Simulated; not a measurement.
Q: Nb (bcc (W type), Im-3m) is relaxed with r²SCAN (plane waves, PAW). What lattice parameters of the conventional cell result?

A: a = 3.302 Å.

Measured, for comparison: a (Å) 3.294 [static lattice; 0 K; as given in Daniel Mejia-Rodriguez, S. B. Trickey, Physical review. B. (2018), arXiv:1807.09216] against 3.302. The calculation is for a static lattice.

The r²SCAN relaxation kept the symmetry of its start. No spin polarisation was allowed.

Potentials: the earlier of the program's two PAW sets. The files were generated under PBE; for other functionals the program regenerates the frozen cores, and for LDA and PBEsol the local potential too.
